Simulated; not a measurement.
**AlH₂− (singlet): correlated methods under varied settings at a displaced geometry (v1)**

Aim: run AlH₂− (singlet) at one geometry under a spread of methods and options, and see what each costs and gives.

Program: an electronic-structure code, Gaussian basis. Level of theory: the settings change from run to run. These are calculated values, not measurements.

18 further runs of the same task are left out: 6 that didn't finish, 12 set aside as unsound or not needed.

## Step 1: What is computed

The geometry is a PBE0/def2-TZVPD stationary point (not a proven minimum) with its atoms shifted at random (size 0.040 Å).

3 atoms, charge -1, spin multiplicity 1.

Atoms are counted from 1 here; the program's logs count them from 0.

Bond lengths: Al1–H2 1.694 Å, Al1–H3 1.689 Å. Angles: H2–Al1–H3 91.5°.

## Step 2: NEVPT2(2,6)/6-31G

in.yaml reads:

```yaml
crystal:
  periodic: [false, false, false]
  atoms:
    - {symbol: Al, position_ang: [-0.001609, -0.081988, 0.002257]}
    - {symbol: H, position_ang: [-0.002442, 1.067710, -1.241777]}
    - {symbol: H, position_ang: [0.045522, 1.127021, 1.181370]}
basis:
  gaussian: {orbitals: 6-31G, fitting: {mean_field: def2-universal-jkfit}}
total_charge: -1
correlation: {method: sc_nevpt2, electrons: valence, active_space: {window: {electrons: 2, orbitals: 6}}}
output: {forces: true}
```

Command:

```sh
$ dft run in.yaml --threads 1 --pin off --events-out ev --progress --plain --max-ram 2393MiB
```

The program printed:

```text
Functional definition: HF
  name "HF"
  cite "Fock, Z. Phys. 61, 126 (1930) doi:10.1007/BF01340294"
  parent pbe
  exchange = exact_x
  correlation = 0
164 factors; integrals over basis functions are off by at most 1.1e-1 eV
mean field evaluation 1: about -6611.7646 eV, gradient 5.7e0 eV
mean field evaluation 2: about -6612.0088 eV, gradient 1.6e0 eV
mean field evaluation 4: about -6612.0378 eV, gradient 7.2e-2 eV
mean field -6612.03789271 eV, -242.9879107567 hartree, gradient 1.4e-6 eV, S^2 0.000000; 0 other end points of the search recorded, 0 dependent functions left out; unrestricted orbitals would lower it
reference -6612.03789271 eV, -242.9879107567 hartree; 8, 8 occupied and 9, 9 virtual orbitals, 164 factors
state -6612.52247657 eV, -243.0057188853 hartree
state -6612.52247657 eV, -243.0057188853 hartree; corrected -6613.24867707 eV, -243.0324062613 hartree
the calculation of the forces begins
Total energy: -6613.24867707 eV, -243.0324062613 hartree
Atom 0 at    -0.001609    -0.081988     0.002257 Å, force    -0.007420    -0.349543    -0.019356 eV/Å
Atom 1 at    -0.002442     1.067710    -1.241777 Å, force    -0.004210     0.151226    -0.376102 eV/Å
Atom 2 at     0.045522     1.127021     1.181370 Å, force     0.011631     0.198317     0.395458 eV/Å
Dipole moment:     0.003018     0.150745    -0.001098 e Å
```

It took 0.27 s on 1 thread of Intel Xeon 6975P-C, shared host.

From the report: 26 determinants; active occupations 1.92, 0.05, 0.01, 0.01, 0.00, 0.00.

## Step 3: CCSD on UHF/cc-pVTZ-DK

in.yaml reads:

```yaml
crystal:
  periodic: [false, false, false]
  atoms:
    - {symbol: Al, position_ang: [-0.001609, -0.081988, 0.002257]}
    - {symbol: H, position_ang: [-0.002442, 1.067710, -1.241777]}
    - {symbol: H, position_ang: [0.045522, 1.127021, 1.181370]}
basis:
  gaussian: {orbitals: cc-pVTZ-DK}
total_charge: -1
magnetization: {spin_polarized: true, initial_magnetization: 0}
correlation: {method: ccsd, electrons: outside_noble_gas}
scf: {lower_state_search: off}
```

The command is unchanged.

The program printed:

```text
Functional definition: HF
  name "HF"
  cite "Fock, Z. Phys. 61, 126 (1930) doi:10.1007/BF01340294"
  parent pbe
  exchange = exact_x
  correlation = 0
these checks for a lower state are left out or cut short: stability, starts, cluster_reference, orbital_swaps, neighbouring_geometries, increment
367 factors; integrals over basis functions are off by at most 9.1e-4 eV
mean field evaluation 1: about -6624.6024 eV, gradient 5.8e0 eV
mean field evaluation 2: about -6624.6042 eV, gradient 5.8e0 eV
mean field evaluation 4: about -6625.0582 eV, gradient 5.3e-1 eV
mean field evaluation 8: about -6625.0618 eV, gradient 1.4e-3 eV
mean field -6625.06181594 eV, -243.4665311075 hartree, gradient 1.5e-6 eV, S^2 0.000000; 0 other end points of the search recorded, 0 dependent functions left out
5 core orbitals not correlated: weight in the atoms' cores, before any rotation towards them, 1.000 or more for the frozen orbitals, at most 0.000 for the correlated occupied ones
reference -6625.06181594 eV, -243.4665311075 hartree; 3, 3 occupied and 54, 54 virtual orbitals, 367 factors
second order -2.62595321 eV of doubles, -0.00000000 eV of singles
cycle   1  -3.10230805 eV  change   -4.8e-1 eV  update   7.0e-2
cycle   2  -3.32332246 eV  change   -2.2e-1 eV  update   3.0e-2
cycle   3  -3.33906606 eV  change   -1.6e-2 eV  update   1.0e-2
cycle   4  -3.34053397 eV  change   -1.5e-3 eV  update   3.9e-3
cycle   5  -3.33965236 eV  change    8.8e-4 eV  update   1.5e-3
cycle   6  -3.33959344 eV  change    5.9e-5 eV  update   4.4e-4
cycle   7  -3.33983786 eV  change   -2.4e-4 eV  update   1.4e-4
cycle   8  -3.33983093 eV  change    6.9e-6 eV  update   4.3e-5
cycle   9  -3.33980841 eV  change    2.3e-5 eV  update   1.3e-5
cycle  10  -3.33981566 eV  change   -7.2e-6 eV  update   4.5e-6
cycle  11  -3.33981604 eV  change   -3.8e-7 eV  update   1.3e-6
Total energy: -6628.40163198 eV, -243.5892670832 hartree
Relativity: scalar
Checks for a lower state left out: stability, starts, cluster_reference, orbital_swaps, neighbouring_geometries, increment
```

Wall time 0.51 s (1 thread of Intel Xeon 6975P-C, shared host).

From the report: ⟨S²⟩ of the determinant 0.000 (pure singlet: 0.00); correlation -3.3398 eV; T1 0.016; largest double amplitude 0.11.

## Step 4: NEVPT2(4,4)/STO-3G

in.yaml reads:

```yaml
crystal:
  periodic: [false, false, false]
  atoms:
    - {symbol: Al, position_ang: [-0.001609, -0.081988, 0.002257]}
    - {symbol: H, position_ang: [-0.002442, 1.067710, -1.241777]}
    - {symbol: H, position_ang: [0.045522, 1.127021, 1.181370]}
basis:
  gaussian: {orbitals: STO-3G}
total_charge: -1
correlation: {method: sc_nevpt2, electrons: valence, active_space: {window: {electrons: 4, orbitals: 4}, states: [{multiplicity: 1, weights: [0.5, 1, 1]}, {multiplicity: 3, weights: [1]}]}}
```

Launched as before.

The program printed:

```text
Functional definition: HF
  name "HF"
  cite "Fock, Z. Phys. 61, 126 (1930) doi:10.1007/BF01340294"
  parent pbe
  exchange = exact_x
  correlation = 0
162 factors; integrals over basis functions are off by at most 2.5e-8 eV
mean field evaluation 1: about -6525.1532 eV, gradient 1.1e1 eV
mean field evaluation 2: about -6525.1666 eV, gradient 1.1e1 eV
mean field evaluation 4: about -6525.9234 eV, gradient 4.8e-1 eV
mean field evaluation 8: about -6525.9239 eV, gradient 4.3e-6 eV
mean field -6525.92392745 eV, -239.8232809036 hartree, gradient 9.2e-7 eV, S^2 0.000000; 0 other end points of the search recorded, 0 dependent functions left out
reference -6525.92392745 eV, -239.8232809036 hartree; 8, 8 occupied and 3, 3 virtual orbitals, 162 factors
state -6526.46790999 eV, -239.8432718931 hartree
state -6521.23674667 eV, -239.6510301871 hartree
state -6517.47063984 eV, -239.5126283139 hartree
state -6526.46790999 eV, -239.8432718931 hartree; corrected -6526.86730406 eV, -239.8579493547 hartree
state -6521.23674667 eV, -239.6510301871 hartree; corrected -6521.79566469 eV, -239.6715700455 hartree
state -6517.47063984 eV, -239.5126283139 hartree; corrected -6518.26582398 eV, -239.5418507922 hartree
state -6523.95376049 eV, -239.7508786034 hartree
state -6523.95376049 eV, -239.7508786034 hartree; corrected -6524.38918036 eV, -239.7668799883 hartree
Total energy: -6522.25266316 eV, -239.6883644295 hartree
```

It took 0.09 s on 1 thread of Intel Xeon 6975P-C, shared host.

From the report: 18 determinants; active occupations (of the averaged states) 1.70, 1.40, 0.86, 0.04.

## Step 5: FCI/STO-3G

in.yaml reads:

```yaml
crystal:
  periodic: [false, false, false]
  atoms:
    - {symbol: Al, position_ang: [-0.001609, -0.081988, 0.002257]}
    - {symbol: H, position_ang: [-0.002442, 1.067710, -1.241777]}
    - {symbol: H, position_ang: [0.045522, 1.127021, 1.181370]}
basis:
  gaussian: {orbitals: STO-3G, fitting: {mean_field: def2-universal-jkfit}}
total_charge: -1
correlation: {method: fci, electrons: all}
accuracy: high
```

Launched as before.

The program printed:

```text
Functional definition: HF
  name "HF"
  cite "Fock, Z. Phys. 61, 126 (1930) doi:10.1007/BF01340294"
  parent pbe
  exchange = exact_x
  correlation = 0
164 factors; integrals over basis functions are off by at most 7.0e-3 eV
mean field evaluation 1: about -6525.1703 eV, gradient 1.1e1 eV
mean field evaluation 2: about -6525.9093 eV, gradient 2.0e0 eV
mean field evaluation 4: about -6525.9342 eV, gradient 7.0e-2 eV
mean field -6525.93424163 eV, -239.8236599428 hartree, gradient 2.8e-8 eV, S^2 0.000000; 0 other end points of the search recorded, 0 dependent functions left out
reference -6525.93424163 eV, -239.8236599428 hartree; 8, 8 occupied and 3, 3 virtual orbitals, 164 factors
state -6527.31581614 eV, -239.8744318694 hartree
Total energy: -6527.31581614 eV, -239.8744318694 hartree
```

Wall time 0.21 s (1 thread of Intel Xeon 6975P-C, shared host).

From the report: 13,833 determinants, symmetry A'.

## Step 6: BCCD on UHF/6-31++G**

in.yaml, as its differences from that of step 5:

```diff
@@ -7,5 +7,7 @@
 basis:
-  gaussian: {orbitals: STO-3G, fitting: {mean_field: def2-universal-jkfit}}
+  gaussian: {orbitals: "6-31++G**"}
 total_charge: -1
-correlation: {method: fci, electrons: all}
+magnetization: {spin_polarized: true, initial_magnetization: 0}
+correlation: {method: bccd, electrons: outside_noble_gas}
 accuracy: high
+output: {forces: true}
```

Launched as before.

The program printed:

```text
Functional definition: HF
  name "HF"
  cite "Fock, Z. Phys. 61, 126 (1930) doi:10.1007/BF01340294"
  parent pbe
  exchange = exact_x
  correlation = 0
614 factors; integrals over basis functions are off by at most 3.3e-9 eV
mean field evaluation 1: about -6612.2175 eV, gradient 5.4e0 eV
mean field evaluation 2: about -6612.2203 eV, gradient 5.4e0 eV
mean field evaluation 4: about -6612.7149 eV, gradient 4.8e-1 eV
mean field evaluation 8: about -6612.7247 eV, gradient 4.1e-3 eV
mean field evaluation 16: about -6612.7714 eV, gradient 7.7e-2 eV
mean field evaluation 32: about -6612.7247 eV, gradient 4.4e-3 eV
mean field evaluation 64: about -6611.6636 eV, gradient 1.5e0 eV
mean field evaluation 96: about -6611.7078 eV, gradient 4.3e-4 eV
mean field evaluation 128: about -6610.3426 eV, gradient 1.8e-3 eV
mean field evaluation 160: about -6610.3670 eV, gradient 3.2e-4 eV
mean field evaluation 192: about -6611.7075 eV, gradient 5.9e-2 eV
mean field evaluation 224: about -6610.6459 eV, gradient 2.4e0 eV
mean field evaluation 256: about -6611.7070 eV, gradient 1.2e-1 eV
mean field -6612.77271799 eV, -243.0149150877 hartree, gradient 1.4e-8 eV, S^2 0.337166; 8 other end points of the search recorded, 0 dependent functions left out
determinant -6612.77271799 eV, -243.0149150877 hartree, with singles and doubles -6615.23558179 eV, -243.1054236630 hartree
determinant -6611.70780987 eV, -242.9757804362 hartree, with singles and doubles -6614.09419795 eV, -243.0634785806 hartree
determinant -6610.36695992 eV, -242.9265051095 hartree, with singles and doubles -6612.40048745 eV, -243.0012358677 hartree
determinant -6610.34261229 eV, -242.9256103504 hartree, with singles and doubles -6612.57164086 eV, -243.0075256397 hartree
5 core orbitals not correlated: weight in the atoms' cores, before any rotation towards them, 1.000 or more for the frozen orbitals, at most 0.000 for the correlated occupied ones
reference -6612.77271799 eV, -243.0149150877 hartree; 3, 3 occupied and 27, 27 virtual orbitals, 614 factors
second order -1.78395045 eV of doubles, -0.00000000 eV of singles
cycle   1  -2.51080900 eV  change   -4.8e-2 eV  update   3.0e-2
cycle   2  -2.48291433 eV  change    2.8e-2 eV  update   1.5e-2
cycle   3  -2.47193226 eV  change    1.1e-2 eV  update   9.4e-3
cycle   4  -2.47180472 eV  change    1.3e-4 eV  update   6.5e-3
cycle   5  -2.47408329 eV  change   -2.3e-3 eV  update   4.7e-3
cycle   6  -2.47543116 eV  change   -1.3e-3 eV  update   3.1e-3
cycle   7  -2.47541693 eV  change    1.4e-5 eV  update   1.7e-3
cycle   8  -2.47515202 eV  change    2.6e-4 eV  update   6.1e-4
cycle   9  -2.47528167 eV  change   -1.3e-4 eV  update   1.6e-4
cycle  10  -2.47529576 eV  change   -1.4e-5 eV  update   5.1e-5
cycle  11  -2.47529140 eV  change    4.4e-6 eV  update   1.8e-5
cycle  12  -2.47528944 eV  change    2.0e-6 eV  update   6.7e-6
cycle  13  -2.47528989 eV  change   -4.5e-7 eV  update   2.8e-6
cycle  14  -2.47529144 eV  change   -1.5e-6 eV  update   1.1e-6
cycle  15  -2.47529145 eV  change   -9.2e-9 eV  update   3.8e-7
cycle  16  -2.47529138 eV  change    7.5e-8 eV  update   1.7e-7
cycle  17  -2.47529128 eV  change    9.7e-8 eV  update   1.1e-7
cycle  18  -2.47529125 eV  change    2.9e-8 eV  update   5.0e-8
cycle  19  -2.47529078 eV  change    4.7e-7 eV  update   1.8e-7
cycle  20  -2.47529074 eV  change    4.7e-8 eV  update   1.2e-7
cycle  21  -2.47529072 eV  change    1.2e-8 eV  update   5.7e-8
cycle  22  -2.47529069 eV  change    3.4e-8 eV  update   2.8e-8
cycle  23  -2.47529068 eV  change    1.2e-8 eV  update   1.0e-8
cycle  24  -2.47529068 eV  change    2.0e-9 eV  update   4.9e-9
cycle  25  -2.47529067 eV  change   5.3e-10 eV  update   1.7e-9
cycle  26  -2.47529067 eV  change   3.9e-11 eV  update  8.2e-10
cycle  27  -2.47529067 eV  change   1.1e-10 eV  update  4.4e-10
the calculation of the forces begins
Total energy: -6615.24800866 eV, -243.1058803422 hartree
Atom 0 at    -0.001609    -0.081988     0.002257 Å, force     0.004146     0.236397    -0.032104 eV/Å
Atom 1 at    -0.002442     1.067710    -1.241777 Å, force    -0.003864    -0.132561    -0.061755 eV/Å
Atom 2 at     0.045522     1.127021     1.181370 Å, force    -0.000282    -0.103836     0.093859 eV/Å
Dipole moment:     0.001759     0.086472     0.000823 e Å
```

It took 2.1 s on 1 thread of Intel Xeon 6975P-C, shared host.

From the report: ⟨S²⟩ of the determinant 0.337 (pure singlet: 0.00); correlation -2.4753 eV; largest double amplitude 0.07.

## Step 7: The runs in one table

Where basis and cores are those of an earlier FCI/6-31++G** run (-6615.3167 eV), and the state is the same kind, the miss against it is given.

```csv
level,correlated,functions,energy (eV),from FCI (meV),time
"NEVPT2(2,6)/6-31G",valence,17,-6613.2487,,0.27 s
CCSD on UHF/cc-pVTZ-DK,outside noble gas,62,-6628.4016,,0.51 s
"NEVPT2(4,4)/STO-3G (mean of several states)",valence,11,-6522.2527,,0.09 s
FCI/STO-3G,all,11,-6527.3158,,0.21 s
BCCD on UHF/6-31++G**,outside noble gas,35,-6615.2480,68.7,2.1 s
```

## Step 8: Results

```
quantity                                                value
    runs                                                    5
quickest  NEVPT2(4,4)/STO-3G (mean of several states), 0.09 s
 slowest                         BCCD on UHF/6-31++G**, 2.1 s
```

**Reading.** Total energies in different bases, with other cores or another treatment of relativity can't be set against each other. BCCD on UHF/6-31++G** took 23 times as long as NEVPT2(4,4)/STO-3G (mean of several states); the jobs differ in more than the method.
